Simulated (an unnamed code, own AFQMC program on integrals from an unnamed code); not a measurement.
**CH₄Si (singlet): quantum Monte Carlo beside coupled cluster at scale of all distances = 1.475, 6-31G**

How near does AFQMC come to the top of the ladder for CH₄Si (singlet)?

The runs use the unnamed code, Gaussian basis, and an in-house AFQMC program on its integrals; all values are calculated; 6-31G, frozen cores.

Plan: PBE (unrestricted); r2SCAN (unrestricted); PBE0 (unrestricted); B3LYP (unrestricted); wB97M-V (unrestricted); B2PLYP (unrestricted); CCSD(T) on RHF; CCSDT(Q) on RHF; Phaseless AFQMC, CISD trial on RHF; Phaseless AFQMC, single-determinant trial on RHF; Phaseless AFQMC, first-order trial on RHF; UHF; CCSD(T) on UHF; CCSDT(Q) on UHF; Phaseless AFQMC, CISD trial on UHF; Phaseless AFQMC, single-determinant trial on UHF; Phaseless AFQMC, single-determinant trial on UHF.

9 further runs of the same task are left out: 9 that didn't finish.

**1. The geometry**

The geometry derives from a PBE0/def2-TZVP stationary point (not a proven minimum). All distances are scaled together.

6 atoms, charge 0, spin multiplicity 1.

Atoms are counted from 1 here; the program's logs count them from 0.

No contacts short enough for the rule that draws bonds.

As a file:

```tsv
atom	x (Å)	y (Å)	z (Å)
Si1	0.0000	0.0000	0.7816
C2	0.0000	0.0000	-1.7241
H3	0.0000	1.8356	1.9583
H4	0.0000	-1.8356	1.9583
H5	0.0000	1.3533	-2.5751
H6	0.0000	-1.3533	-2.5751
```

**2. PBE (unrestricted)**

Contents of in.yaml:

```yaml
crystal:
  periodic: [false, false, false]
  atoms:
    - {symbol: Si, position_ang: [0.000000, 0.000000, 0.781586]}
    - {symbol: C, position_ang: [0.000000, 0.000000, -1.724114]}
    - {symbol: H, position_ang: [0.000000, 1.835573, 1.958251]}
    - {symbol: H, position_ang: [0.000000, -1.835573, 1.958251]}
    - {symbol: H, position_ang: [0.000000, 1.353268, -2.575068]}
    - {symbol: H, position_ang: [0.000000, -1.353268, -2.575068]}
basis:
  gaussian: {orbitals: 6-31G}
magnetization: {spin_polarized: true, initial_magnetization: 0}
hamiltonian: {xc: {name: PBE}}
output: {orbitals: {seedname: orbitals}}
```

Started as:

```console
dft run in.yaml --threads 1 --pin off --events-out ev --progress --plain --max-ram 1382MiB
```

Log (excerpt; [...] marks lines left out):

```text
Functional definition: PBE
  name "PBE"
  cite "Perdew, Burke & Ernzerhof, Phys. Rev. Lett. 77, 3865 (1996) doi:10.1103/PhysRevLett.77.3865"
  parent pbe
[...]
395 factors; integrals over basis functions are off by at most 3.0e-4 eV
[...]
mean field -8961.31631880 eV, -329.3223005176 hartree, gradient 2.1e-6 eV, S^2 1.022548; 18 other end points of the search recorded, 0 dependent functions left out
reference -8961.31635331 eV, -329.3223017856 hartree; 12, 12 occupied and 18, 18 virtual orbitals, 395 factors
Total energy: -8961.31635331 eV, -329.3223017856 hartree
```

It took 13 s on 1 thread of Arm Neoverse V1, shared host.

From the report: ⟨S²⟩ of the determinant 1.023 (pure singlet: 0.00). The determinant is far from a pure spin state, so its energy mixes those of several spin states (harmless only where they are near-degenerate, as at dissociation).

**3. r2SCAN (unrestricted)**

Changes to in.yaml since step 2:

```diff
@@ -12,3 +12,2 @@
 magnetization: {spin_polarized: true, initial_magnetization: 0}
-hamiltonian: {xc: {name: PBE}}
-output: {orbitals: {seedname: orbitals}}
+hamiltonian: {xc: {name: r2SCAN}}
```

Same command.

Log (excerpt; [...] marks lines left out):

```text
Functional definition: r2SCAN
  name "r2SCAN"
  cite "Furness, Kaplan, Ning, Perdew & Sun, J. Phys. Chem. Lett. 11, 8208 (2020) doi:10.1021/acs.jpclett.0c02405"
  cite "Furness, Kaplan, Ning, Perdew & Sun, J. Phys. Chem. Lett. 11, 9248 (2020) doi:10.1021/acs.jpclett.0c03077"
  parent r2scan
[...]
395 factors; integrals over basis functions are off by at most 3.0e-4 eV
[...]
mean field -8965.03387168 eV, -329.4589180661 hartree, gradient 1.3e-6 eV, S^2 1.115321; 10 other end points of the search recorded, 0 dependent functions left out
reference -8965.03388241 eV, -329.4589184605 hartree; 12, 12 occupied and 18, 18 virtual orbitals, 395 factors
Total energy: -8965.03388241 eV, -329.4589184605 hartree
```

Wall time 22 s (1 thread of Arm Neoverse V1, shared host).

From the report: ⟨S²⟩ of the determinant 1.115 (pure singlet: 0.00). The determinant is far from a pure spin state, so its energy mixes those of several spin states (harmless only where they are near-degenerate, as at dissociation).

**4. PBE0 (unrestricted)**

Changes to in.yaml since step 3:

```diff
@@ -12,2 +12,3 @@
 magnetization: {spin_polarized: true, initial_magnetization: 0}
-hamiltonian: {xc: {name: r2SCAN}}
+hamiltonian: {xc: {name: PBE0}}
+output: {orbitals: {seedname: orbitals}}
```

Launched as before.

Log (excerpt; [...] marks lines left out):

```text
Functional definition: PBE0
  name "PBE0"
  cite "Adamo & Barone, J. Chem. Phys. 110, 6158 (1999) doi:10.1063/1.478522"
  cite "Perdew, Burke & Ernzerhof, Phys. Rev. Lett. 77, 3865 (1996) doi:10.1103/PhysRevLett.77.3865"
  parent pbe
[...]
395 factors; integrals over basis functions are off by at most 3.0e-4 eV
[...]
mean field -8961.39651809 eV, -329.3252477869 hartree, gradient 2.1e-6 eV, S^2 1.118778; 5 other end points of the search recorded, 0 dependent functions left out
reference -8961.39654466 eV, -329.3252487635 hartree; 12, 12 occupied and 18, 18 virtual orbitals, 395 factors
Total energy: -8961.39654466 eV, -329.3252487635 hartree
```

Wall time 5.5 s (1 thread of Arm Neoverse V1, shared host).

From the report: ⟨S²⟩ of the determinant 1.119 (pure singlet: 0.00). The determinant is far from a pure spin state, so its energy mixes those of several spin states (harmless only where they are near-degenerate, as at dissociation).

**5. B3LYP (unrestricted)**

Changes to in.yaml since step 4:

```diff
@@ -12,3 +12,2 @@
 magnetization: {spin_polarized: true, initial_magnetization: 0}
-hamiltonian: {xc: {name: PBE0}}
-output: {orbitals: {seedname: orbitals}}
+hamiltonian: {xc: {name: B3LYP}}
```

The command is unchanged.

Log (excerpt; [...] marks lines left out):

```text
Functional definition: B3LYP
  name "B3LYP"
  cite "Stephens, Devlin, Chabalowski & Frisch, J. Phys. Chem. 98, 11623 (1994) doi:10.1021/j100096a001"
  cite "Becke, Phys. Rev. A 38, 3098 (1988) doi:10.1103/PhysRevA.38.3098"
  cite "Lee, Yang & Parr, Phys. Rev. B 37, 785 (1988) doi:10.1103/PhysRevB.37.785"
  cite "Vosko, Wilk & Nusair, Can. J. Phys. 58, 1200 (1980) doi:10.1139/p80-159"
[...]
395 factors; integrals over basis functions are off by at most 3.0e-4 eV
[...]
mean field -8967.25836701 eV, -329.5406667616 hartree, gradient 9.3e-6 eV, S^2 1.093270; 10 other end points of the search recorded, 0 dependent functions left out
reference -8967.25861685 eV, -329.5406759430 hartree; 12, 12 occupied and 18, 18 virtual orbitals, 395 factors
Total energy: -8967.25861685 eV, -329.5406759430 hartree
```

Wall time 9.5 s (1 thread of Arm Neoverse V1, shared host).

From the report: ⟨S²⟩ of the determinant 1.093 (pure singlet: 0.00). The determinant is far from a pure spin state, so its energy mixes those of several spin states (harmless only where they are near-degenerate, as at dissociation).

**6. wB97M-V (unrestricted)**

Changes to in.yaml since step 5:

```diff
@@ -12,2 +12,3 @@
 magnetization: {spin_polarized: true, initial_magnetization: 0}
-hamiltonian: {xc: {name: B3LYP}}
+hamiltonian: {xc: {name: wB97M-V}}
+output: {orbitals: {seedname: orbitals}}
```

Launched as before.

Log (excerpt; [...] marks lines left out):

```text
Functional definition: wB97M-V
  name "wB97M-V"
  cite "Mardirossian & Head-Gordon, J. Chem. Phys. 144, 214110 (2016) doi:10.1063/1.4952647"
  cite "Becke, J. Chem. Phys. 107, 8554 (1997) doi:10.1063/1.475007"
  cite "Vydrov & Van Voorhis, J. Chem. Phys. 133, 244103 (2010) doi:10.1063/1.3521275"
  # Of w^i u^j: cxij and so on, Table III.
[...]
  gx(w, u) = 1 - cx + cx01*u + cx10*w
[...]
395 factors; integrals over basis functions are off by at most 3.0e-4 eV
155 factors; integrals over basis functions are off by at most 1.3e-5 eV
[...]
mean field -8964.36953829 eV, -329.4345042643 hartree, gradient 3.7e-6 eV, S^2 1.119905; 9 other end points of the search recorded, 0 dependent functions left out
reference -8964.36957582 eV, -329.4345056433 hartree; 12, 12 occupied and 18, 18 virtual orbitals, 395 factors
Total energy: -8964.36957582 eV, -329.4345056433 hartree
```

Wall time 58 s (1 thread of Arm Neoverse V1, shared host).

From the report: ⟨S²⟩ of the determinant 1.120 (pure singlet: 0.00). The determinant is far from a pure spin state, so its energy mixes those of several spin states (harmless only where they are near-degenerate, as at dissociation).

**7. B2PLYP (unrestricted)**

Changes to in.yaml since step 6:

```diff
@@ -12,3 +12,3 @@
 magnetization: {spin_polarized: true, initial_magnetization: 0}
-hamiltonian: {xc: {name: wB97M-V}}
-output: {orbitals: {seedname: orbitals}}
+hamiltonian: {xc: {name: B2PLYP}}
+correlation: {electrons: outside_noble_gas}
```

The command is unchanged.

Log (excerpt; [...] marks lines left out):

```text
Functional definition: B2PLYP
  name "B2PLYP"
  cite "Grimme, J. Chem. Phys. 124, 034108 (2006) doi:10.1063/1.2148954"
  cite "Becke, Phys. Rev. A 38, 3098 (1988) doi:10.1103/PhysRevA.38.3098"
  cite "Lee, Yang & Parr, Phys. Rev. B 37, 785 (1988) doi:10.1103/PhysRevB.37.785"
[...]
395 factors; integrals over basis functions are off by at most 3.0e-4 eV
[...]
mean field -8958.93639788 eV, -329.2348400370 hartree, gradient 1.9e-6 eV, S^2 1.278065; 11 other end points of the search recorded, 0 dependent functions left out
6 core orbitals not correlated: weight in the atoms' cores, before any rotation towards them, 1.000 or more for the frozen orbitals, at most 0.000 for the correlated occupied ones
reference -8958.93655775 eV, -329.2348459120 hartree; 6, 6 occupied and 18, 18 virtual orbitals, 395 factors
second order -5.38535104 eV of doubles, -0.00000000 eV of singles
Total energy: -8960.39060253 eV, -329.2882810721 hartree
```

Wall time 7.5 s (1 thread of Arm Neoverse V1, shared host).

From the report: ⟨S²⟩ of the determinant 1.278 (pure singlet: 0.00). The determinant is far from a pure spin state, so its energy mixes those of several spin states (harmless only where they are near-degenerate, as at dissociation).

**8. CCSD(T) on RHF**

Changes to in.yaml since step 7:

```diff
@@ -11,4 +11,3 @@
   gaussian: {orbitals: 6-31G}
-magnetization: {spin_polarized: true, initial_magnetization: 0}
-hamiltonian: {xc: {name: B2PLYP}}
-correlation: {electrons: outside_noble_gas}
+magnetization: {spin_polarized: false}
+correlation: {method: ccsd_t, electrons: outside_noble_gas, hamiltonian_folder: ham}
```

The command is unchanged.

Log (excerpt; [...] marks lines left out):

```text
Functional definition: HF
  name "HF"
  cite "Fock, Z. Phys. 61, 126 (1930) doi:10.1007/BF01340294"
  parent pbe
[...]
395 factors; integrals over basis functions are off by at most 3.0e-4 eV
[...]
mean field -8939.76926805 eV, -328.5304610075 hartree, gradient 2.6e-6 eV, S^2 0.000000; 14 other end points of the search recorded, 0 dependent functions left out; unrestricted orbitals would lower it
[...]
reference -8939.12857868 eV, -328.5069161076 hartree; 6, 6 occupied and 18, 18 virtual orbitals, 395 factors
second order -7.19066387 eV of doubles, -0.00000000 eV of singles
cycle   1  -6.80892250 eV  change   -8.9e-1 eV  update   1.5e-1
[...]
cycle  17  -8.43818965 eV  change    6.4e-6 eV  update   2.7e-6
perturbative correction -0.67869398 eV, -0.0249415436 hartree
WARN: these amplitudes may be one of several solutions (largest doubles amplitude 0.44, level shift 3.02 eV)
Total energy: -8948.24546231 eV, -328.8419554011 hartree
```

Wall time 2.9 s (1 thread of Arm Neoverse V1, shared host).

From the report: correlation -9.1169 eV; T1 0.032; largest double amplitude 0.44. The report flags that the cluster equations may have other roots.

This run also writes the integrals to the folder ham.

**9. CCSDT(Q) on RHF**

Changes to in.yaml since step 8:

```diff
@@ -12,2 +12,2 @@
 magnetization: {spin_polarized: false}
-correlation: {method: ccsd_t, electrons: outside_noble_gas, hamiltonian_folder: ham}
+correlation: {method: ccsdt_q, electrons: outside_noble_gas}
```

Same command.

Log (excerpt; [...] marks lines left out):

```text
Functional definition: HF
  name "HF"
  cite "Fock, Z. Phys. 61, 126 (1930) doi:10.1007/BF01340294"
  parent pbe
[...]
677 factors; integrals over basis functions are off by at most 7.4e-8 eV
[...]
mean field -8939.76937405 eV, -328.5304649029 hartree, gradient 2.9e-6 eV, S^2 0.000000; 14 other end points of the search recorded, 0 dependent functions left out; unrestricted orbitals would lower it
[...]
reference -8939.12868038 eV, -328.5069198451 hartree; 6, 6 occupied and 18, 18 virtual orbitals, 677 factors
second order -7.19076538 eV of doubles, -0.00000000 eV of singles
cycle   1  -6.80893903 eV  change   -8.9e-1 eV  update   1.7e-1
[...]
cycle  27  -9.07952534 eV  change   -4.1e-7 eV  update   3.9e-7
perturbative correction -0.09708471 eV, -0.0035677973 hartree
WARN: these amplitudes may be one of several solutions (largest doubles amplitude 0.48, level shift 3.02 eV)
Total energy: -8948.30529043 eV, -328.8441540442 hartree
```

It took 6.5 s on 1 thread of Arm Neoverse V1, shared host.

From the report: correlation -9.1766 eV; T1 0.033; largest double amplitude 0.48. The report flags that the cluster equations may have other roots.

**10. Phaseless AFQMC, CISD trial on RHF**

It reads the integrals that the CCSD(T) run on this determinant wrote.

Started as:

```console
afqmc ham --method phaseless --trial cisd --walkers 70 --populations 1 --least-time 40 --time-step 0.005 --steps-per-block 50 --equilibration-blocks 40 --max-blocks 300 --target-error 0.00084 --factor-cut 1e-05 --seed 2893 --release-times 0.24,0.51,0.99,1.62,2.4 --release-step 0.03 --release-every 4 --taylor-order 6
```

Log:

```text
orbitals 24  electrons 6 6  factors 152 of 395
reference energy -328.50691611 Eh
CCSD correlation -0.31009832 Eh in 17 cycles, weight of the determinant in the CISD state 0.6401
energy of the start -328.817014 Eh
 block  time / (1/Eh)  mean weight  energy / Eh
     1     0.250  1.0001  -328.806989
     2     0.500  0.9979  -328.803219
     3     0.750  0.9994  -328.803704
     4     1.000  0.9995  -328.810860
     5     1.250  1.0007  -328.814768
     6     1.500  1.0004  -328.803254
     7     1.750  0.9984  -328.812289
     8     2.000  0.9990  -328.804478
     9     2.250  0.9994  -328.810451
    10     2.500  1.0007  -328.813702
    17     4.250  1.0014  -328.809670
    25     6.250  1.0012  -328.812197
    33     8.250  0.9979  -328.845131
    41    10.250  1.0021  -328.817696
    49    12.250  1.0000  -328.819056
    57    14.250  0.9986  -328.817274
    65    16.250  0.9973  -328.855006
    73    18.250  1.0034  -328.845470
    81    20.250  1.0002  -328.816991
    89    22.250  0.9983  -328.853587
    97    24.250  1.0003  -328.841027
   105    26.250  0.9996  -328.804967
   113    28.250  1.0004  -328.831423
   121    30.250  0.9992  -328.828858
   129    32.250  0.9993  -328.833956
   137    34.250  1.0000  -328.815990
   145    36.250  0.9994  -328.828040
   153    38.250  1.0002  -328.832665
   161    40.250  0.9994  -328.859416
   169    42.250  1.0010  -328.828060
   177    44.250  1.0000  -328.825650
   185    46.250  1.0002  -328.823425
   193    48.250  0.9992  -328.830208
   201    50.250  0.9993  -328.829200
   209    52.250  1.0017  -328.798723
   217    54.250  1.0006  -328.827094
   225    56.250  0.9986  -328.820410
   233    58.250  1.0006  -328.857526
   241    60.250  0.9977  -328.824001
   249    62.250  1.0011  -328.825836
   257    64.250  1.0007  -328.845374
   265    66.250  1.0008  -328.812746
   273    68.250  1.0031  -328.812972
   281    70.250  1.0006  -328.807486
   289    72.250  1.0016  -328.819959
   297    74.250  1.0011  -328.834250
   305    76.250  0.9994  -328.840515
   313    78.250  0.9996  -328.819636
   321    80.250  1.0002  -328.828267
   329    82.250  1.0017  -328.839090
   337    84.250  1.0024  -328.858242
blocks merged  error / Eh  count
     1  0.001034  300
     2  0.001301  150
     4  0.001527  75
     8  0.001725  37
    16  0.002135  18
    32  0.002626  9
released: time / (1/Eh)  energy / Eh  error  mean overlap
  0.24  -328.833190  0.001894  0.9927
  0.51  -328.834132  0.001486  0.9906
  0.99  -328.834139  0.001842  0.9882
  1.62  -328.836292  0.002084  0.9848
  2.40  -328.841716  0.002540  0.9717
energy -328.832678 +/- 0.002135 Eh
```

Hardware: 1 thread of Arm Neoverse V1, shared host.

Energy -8947.9930 ± 0.0581 eV. Caveats: constraint bias not in the error; error above the target; other roots. The error still grows with block length (0.0469 to 0.0715 eV), so the bar may be too small.

**11. Phaseless AFQMC, single-determinant trial on RHF**

It reads the integrals that the CCSD(T) run on this determinant wrote.

Started as:

```console
afqmc ham --method phaseless --trial hf --walkers 140 --populations 1 --least-time 40 --time-step 0.005 --steps-per-block 20 --equilibration-blocks 160 --max-blocks 600 --target-error 0.00252 --factor-cut 1e-05 --seed 6951 --taylor-order 6
```

Log:

```text
orbitals 24  electrons 6 6  factors 152 of 395
reference energy -328.50691611 Eh
CCSD correlation -0.31009832 Eh in 17 cycles, weight of the determinant in the CISD state 0.6401
energy of the start -328.506916 Eh
 block  time / (1/Eh)  mean weight  energy / Eh
     1     0.100  1.0008  -328.537610
     2     0.200  0.9996  -328.557578
     3     0.300  1.0010  -328.581096
     4     0.400  1.0021  -328.600024
     5     0.500  1.0017  -328.619251
     6     0.600  1.0009  -328.635052
     7     0.700  1.0018  -328.663285
     8     0.800  1.0011  -328.677849
     9     0.900  0.9998  -328.690987
    10     1.000  1.0005  -328.706499
    20     2.000  0.9993  -328.760313
    39     3.900  0.9999  -328.930508
    58     5.800  1.0007  -328.776196
    77     7.700  0.9985  -328.755725
    96     9.600  1.0032  -328.964791
   115    11.500  0.9993  -328.761891
   134    13.400  0.9998  -328.753461
   153    15.300  1.0020  -328.743098
   172    17.200  0.9987  -328.814780
   191    19.100  0.9995  -328.826809
   210    21.000  1.0006  -328.803546
   229    22.900  0.9954  -328.730687
   248    24.800  0.9999  -328.770855
   267    26.700  1.0009  -328.802562
   286    28.600  0.9988  -328.814708
   305    30.500  0.9978  -328.764008
   324    32.400  1.0012  -328.810097
   343    34.300  1.0000  -328.827108
   362    36.200  1.0007  -328.847690
   381    38.100  1.0006  -328.793740
   400    40.000  0.9988  -328.766162
   419    41.900  0.9998  -328.756524
   438    43.800  1.0007  -328.754977
   457    45.700  1.0000  -328.767728
   476    47.600  1.0021  -328.767236
   495    49.500  0.9992  -328.739227
   514    51.400  0.9984  -328.750874
   533    53.300  0.9991  -328.794621
   552    55.200  1.0007  -328.826149
   571    57.100  0.9996  -328.812155
   590    59.000  0.9978  -328.827178
   609    60.900  0.9977  -328.767556
   628    62.800  0.9993  -328.822924
   647    64.700  0.9993  -328.791275
   666    66.600  0.9998  -328.854223
   685    68.500  0.9996  -328.769590
   704    70.400  0.9991  -328.854944
   723    72.300  0.9991  -328.788050
   742    74.200  0.9987  -328.831474
blocks merged  error / Eh  count
     1  0.001821  600
     2  0.002441  300
     4  0.003195  150
     8  0.004083  75
    16  0.004661  37
    32  0.005664  18
    64  0.007047  9
energy -328.799787 +/- 0.005664 Eh
```

Energy -8947.0980 ± 0.1541 eV. Caveats: constraint bias not in the error; error above the target; other roots. The error still grows with block length (0.1268 to 0.1918 eV), so the bar may be too small.

**12. Phaseless AFQMC, first-order trial on RHF (settings varied)**

It reads the integrals that the CCSD(T) run on this determinant wrote.

Started as:

```console
afqmc ham --method phaseless --trial mp1 --walkers 80 --populations 1 --least-time 40 --time-step 0.005 --steps-per-block 25 --equilibration-blocks 24 --max-blocks 320 --target-error 0.00168 --factor-cut 1e-06 --seed 7163 --taylor-order 8
```

Log:

```text
orbitals 24  electrons 6 6  factors 177 of 395
reference energy -328.50691611 Eh
CCSD correlation -0.31009784 Eh in 17 cycles, weight of the determinant in the CISD state 0.6401
energy of the start -328.771168 Eh
 block  time / (1/Eh)  mean weight  energy / Eh
     1     0.125  1.0002  -328.766596
     2     0.250  0.9986  -328.762705
     3     0.375  0.9995  -328.765843
     4     0.500  1.0001  -328.767156
     5     0.625  0.9984  -328.768857
     6     0.750  0.9999  -328.772982
     7     0.875  1.0003  -328.776459
     8     1.000  1.0001  -328.779712
     9     1.125  1.0008  -328.773079
    10     1.250  1.0004  -328.779227
    17     2.125  1.0000  -328.782152
    25     3.125  1.0008  -328.802095
    33     4.125  1.0020  -328.851492
    41     5.125  0.9991  -328.821437
    49     6.125  1.0023  -328.892250
    57     7.125  1.0007  -328.805765
    65     8.125  0.9998  -328.844262
    73     9.125  1.0006  -328.865263
    81    10.125  1.0007  -328.866294
    89    11.125  0.9977  -328.809631
    97    12.125  1.0018  -328.824971
   105    13.125  1.0006  -328.819564
   113    14.125  0.9979  -328.819125
   121    15.125  0.9988  -328.825678
   129    16.125  0.9999  -328.832391
   137    17.125  0.9992  -328.827526
   145    18.125  0.9999  -328.838819
   153    19.125  0.9994  -328.821830
   161    20.125  1.0000  -328.811246
   169    21.125  0.9984  -328.809146
   177    22.125  0.9991  -328.858982
   185    23.125  1.0016  -328.847068
   193    24.125  1.0007  -328.834292
   201    25.125  0.9997  -328.816545
   209    26.125  1.0014  -328.823438
   217    27.125  0.9995  -328.828545
   225    28.125  1.0009  -328.822933
   233    29.125  0.9989  -328.815201
   241    30.125  1.0004  -328.803228
   249    31.125  1.0011  -328.834066
   257    32.125  0.9977  -328.808714
   265    33.125  0.9984  -328.822256
   273    34.125  0.9984  -328.810364
   281    35.125  0.9981  -328.822446
   289    36.125  0.9998  -328.808232
   297    37.125  1.0001  -328.816870
   305    38.125  0.9980  -328.890633
   313    39.125  0.9982  -328.817737
   321    40.125  1.0011  -328.822853
   329    41.125  1.0003  -328.825857
   337    42.125  1.0010  -328.807470
blocks merged  error / Eh  count
     1  0.001686  320
     2  0.001950  160
     4  0.002394  80
     8  0.002398  40
    16  0.002931  20
    32  0.003166  10
energy -328.831015 +/- 0.002931 Eh
```

Energy -8947.9478 ± 0.0798 eV. Caveats: constraint bias not in the error; error above the target; other roots.

[end of part 1 of 2]
